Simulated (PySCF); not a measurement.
# B2PLYP/STO-6G run of CCl2 (dichloromethylene)

What is the vertical singlet–triplet gap of CCl2 (dichloromethylene) at B2PLYP/STO-6G? 

The calculation is run with PySCF 2.14.0.

27 further runs of the same task are left out: 11 that didn't finish, 16 set aside as unsound or not needed.

### Step 1. The structure to begin with

The species is CCl2 (3 atoms), meant as a singlet with charge 0. SMILES: `Cl[C]Cl`. The shape is that of a PBE0-D4/def2-TZVP optimisation.

Bond lengths: Cl1–C2 1.708 Å, C2–Cl3 1.708 Å. Angles: Cl1–C2–Cl3 109.5°.

### Step 2. The energy at B2PLYP/STO-6G

File run.py:

```python
from pyscf import gto, dft, mp

mol = gto.M(
    atom=[
    ('Cl', (1.236700, -0.329300, 0.644300)),
    ('C', (-0.231600, -0.585100, -0.189800)),
    ('Cl', (-1.005100, 0.914500, -0.454500)),
],
    basis='sto-6g',
    charge=0,
    verbose=3,
    max_memory=1860,
)

mf = dft.RKS(mol)
mf.xc = '0.53*HF + 0.47*B88, 0.73*LYP'
mf.grids.level = 5
mf.conv_tol = 1e-10
mf.kernel()
if not mf.converged:
    mf = mf.newton().run(mf.mo_coeff, mf.mo_occ)

pt = mp.MP2(mf, frozen=11).run()
etot = mf.e_tot + 0.27 * pt.e_corr
print('PT2 part  %.8f' % (0.27 * pt.e_corr))
print('Final energy', etot)
```

Launch:

```bash
$ OMP_NUM_THREADS=1 python run.py
```

The log of the run:

```text
converged SCF energy = -954.677891904198
E(RMP2) = -954.776810949462  E_corr = -0.0989190452636187
E(SCS-RMP2) = -954.77939422503  E_corr = -0.101502320831763
PT2 part  -0.02670814
Final energy -954.7046000464195
```

Wall time 3.6 s (1 thread of AMD EPYC 7R43 (Zen 3), shared host); peak memory 0.21 GiB.

### Step 3. The triplet at the same level

File calc.py:

```python
from pyscf import gto, dft, mp

mol = gto.M(
    atom='Cl 1.236700 -0.329300 0.644300; C -0.231600 -0.585100 -0.189800; Cl -1.005100 0.914500 -0.454500',
    charge=0,
    verbose=4,
    spin=2,
    basis='sto-6g',
    max_memory=1860,
)

myscf = dft.UKS(mol, xc='0.53*HF + 0.47*B88, 0.73*LYP')
myscf.grids.level = 5
myscf.conv_tol = 1e-10
myscf.kernel()
if not myscf.converged:
    myscf = myscf.newton().run(myscf.mo_coeff, myscf.mo_occ)

pt = mp.MP2(myscf, frozen=11).run()
energy = myscf.e_tot + 0.27 * pt.e_corr
print('PT2 part  %.8f' % (0.27 * pt.e_corr))
print('Final energy', energy)
```

Launch:

```bash
$ OMP_NUM_THREADS=1 python calc.py
```

The log of the run:

```text
PySCF version 2.14.0

[INPUT] num. atoms = 3
[INPUT] num. electrons = 40
[INPUT] charge = 0
[INPUT] spin (= nelec alpha-beta = 2S) = 2
[INPUT] symmetry False subgroup None
[INPUT] Mole.unit = angstrom
[INPUT] Symbol           X                Y                Z      unit          X                Y                Z       unit  Magmom
[INPUT]  1 Cl     1.236700000000  -0.329300000000   0.644300000000 AA    2.337024298250  -0.622286812819   1.217550542057 Bohr   0.0
[INPUT]  2 C     -0.231600000000  -0.585100000000  -0.189800000000 AA   -0.437660570449  -1.105678755483  -0.358670018442 Bohr   0.0
[INPUT]  3 Cl    -1.005100000000   0.914500000000  -0.454500000000 AA   -1.899363727800   1.728154540915  -0.858880523615 Bohr   0.0

nuclear repulsion = 118.034069087708
number of shells = 13
number of NR pGTOs = 138
number of NR cGTOs = 23
basis = sto-6g
ecp = {}

******** <class 'pyscf.dft.uks.UKS'> ********
method = UKS
initial guess = minao
damping factor = 0
level_shift factor = 0
DIIS = <class 'pyscf.scf.diis.CDIIS'>
diis_start_cycle = 1
diis_space = 8
diis_damp = 0
SCF conv_tol = 1e-10
SCF conv_tol_grad = None
SCF max_cycles = 50
direct_scf = True
direct_scf_tol = 1e-13
number electrons alpha = 21  beta = 19
XC library pyscf.dft.libxc version 7.0.0
    S. Lehtola, C. Steigemann, M. J.T. Oliveira, and M. A.L. Marques.,  SoftwareX 7, 1–5 (2018)
XC functionals = 0.53*HF + 0.47*B88, 0.73*LYP
    A. D. Becke.,  Phys. Rev. A 38, 3098 (1988)
    C. Lee, W. Yang, and R. G. Parr.,  Phys. Rev. B 37, 785 (1988)
    B. Miehlich, A. Savin, H. Stoll, and H. Preuss.,  Chem. Phys. Lett. 157, 200 (1989)
radial grids:
    Treutler-Ahlrichs [JCP 102, 346 (1995); DOI:10.1063/1.469408] (M4) radial grids

becke partition: Becke, JCP 88, 2547 (1988); DOI:10.1063/1.454033
pruning grids: <function nwchem_prune>
grids dens level: 5
symmetrized grids: False
atomic radii adjust function: <function treutler_atomic_radii_adjust>
small_rho_cutoff = 0
Set gradient conv threshold to 1e-05
tot grids = 129080
init E= -954.517373545262
[... the frontier-level lines of each cycle are left out ...]


cycle= 1 E= -954.622028767832  delta_E= -0.105  |g|=  0.2  |ddm|= 1.97
cycle= 2 E= -954.644848429241  delta_E= -0.0228  |g|= 0.146  |ddm|= 0.612
cycle= 3 E= -954.663639492065  delta_E= -0.0188  |g|= 0.0247  |ddm|= 0.259
cycle= 4 E= -954.665213596009  delta_E= -0.00157  |g|= 0.00605  |ddm|= 0.121
cycle= 5 E= -954.665332629903  delta_E= -0.000119  |g|= 0.00172  |ddm|= 0.0364
cycle= 6 E= -954.66534076682  delta_E= -8.14e-06  |g|= 0.000165  |ddm|= 0.0106
cycle= 7 E= -954.66534082632  delta_E= -5.95e-08  |g|= 2.86e-05  |ddm|= 0.000661
cycle= 8 E= -954.665340828573  delta_E= -2.25e-09  |g|= 4.62e-06  |ddm|= 0.000152
cycle= 9 E= -954.665340828633  delta_E= -6.05e-11  |g|= 1.1e-06  |ddm|= 2.45e-05
Extra cycle  E= -954.665340828636  delta_E= -2.73e-12  |g|= 4.81e-07  |ddm|= 3.69e-06
converged SCF energy = -954.665340828636  <S^2> = 2.0053068  2S+1 = 3.0035358

******** <class 'pyscf.mp.ump2.UMP2'> ********
nocc = (np.int64(10), np.int64(8)), nmo = (12, 12)
frozen orbitals 11
E(UMP2) = -954.726448988648  E_corr = -0.061108160012487
E(SCS-UMP2) = -954.727397644544  E_corr = -0.0620568159082319
E_corr(same-spin) = -0.0130072801231759
E_corr(oppo-spin) = -0.048100879889311
PT2 part  -0.01649920
Final energy -954.6818400318392
```

Run time: 5.4 s. Hardware: 1 thread of AMD EPYC 7R43 (Zen 3), shared host; peak memory 0.22 GiB.

### Step 4. Outcome

At B2PLYP/STO-6G, 11 core orbitals frozen:

| quantity | value |
| --- | --- |
| singlet: total energy | -954.70460 Eh |
| singlet: dipole moment (SCF part) | 0.37 D |
| singlet: HOMO energy (SCF part's orbitals) | -7.08 eV |
| singlet: LUMO energy (SCF part's orbitals) | 0.51 eV |
| singlet: HOMO–LUMO gap (SCF part's orbitals) | 7.59 eV |
| triplet: total energy | -954.68184 Eh |
| triplet: dipole moment (SCF part) | 0.96 D |
| triplet: HOMO energy (SCF part's orbitals) (highest over α and β) | -6.67 eV |
| triplet: LUMO energy (SCF part's orbitals) (lowest over α and β) | -0.17 eV |
| triplet: ⟨S²⟩ | 2.005 |
| vertical energy of the triplet above the singlet | 0.619 eV |

What this shows: At this shape the triplet lies 0.62 eV (59.8 kJ/mol) above the singlet. In a minimal basis such a difference can be off by several eV, whatever the method. Mulliken charges (triplet) run from -0.04 on Cl1 to +0.09 on C2; they depend strongly on the basis.
